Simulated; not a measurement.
# BaTiO3: computed property card

BaTiO$_{3}$ (cubic perovskite, Pm-3m), a = 3.9767 Å, b = 3.9767 Å, c = 3.9767 Å, α = 90.00°, β = 90.00°, γ = 90.00°.

Space group Pm-3m (No. 221), cubic perovskite; conventional cell a = b = c = 3.9767 Å, α = β = γ = 90.00°.

Method: plane-wave PAW HSE06. Geometry: relaxed at this level of theory. Other levels are named where they apply.

### Cell and energy

- Volume per atom: 12.58 Å³
- Density: 6.16 g/cm³

### Electronic structure

* **Band gap**: 3.25 eV (indirect)
* **Valence-band maximum**: at R
* **Conduction-band minimum**: at Γ
* **Smallest direct gap on the standard path**: 3.32 eV

### Mechanics

- Bulk modulus (Birch–Murnaghan fit): 186 GPa
- Pressure derivative B′: 4.4

### Charges

- Bader charges = Ba +1.59, Ti +2.41, O -1.33 e

Measured values beside these (the calculation is for a static lattice, so differences also hold thermal and zero-point effects unless the basis says static lattice):

```tsv
quantity	measured	HSE06	basis and source
gap (eV)	3.20	3.25 (no spin–orbit coupling)	temperature not stated; as given in Yu-ichiro Matsushita, Kazuma Nakamura, Atsushi Oshiyama, Physical Review B (2011), arXiv:1104.2769
a (Å)	4.001	3.977	high temperature; as given in Yubo Zhang, Jianwei Sun, John P. Perdew et al., Physical review. B. (2017), arXiv:1702.04817
B₀ (GPa)	162	186	temperature not stated; as given in Yu-ichiro Matsushita, Kazuma Nakamura, Atsushi Oshiyama, Physical Review B (2011), arXiv:1104.2769
```

This is a known high-temperature phase of the composition, computed here at zero pressure and temperature. The cell was relaxed with HSE06 under the symmetry of its start; whether a distortion lowers the energy is not shown. No spin polarisation was allowed. The hybrid was solved on a coarse mesh, the path and, where they were found, the r²SCAN edge points; its band edges are the extreme levels among these. Spin–orbit coupling is left out wherever it is not named.

Potentials: the later of the program's two PAW sets.
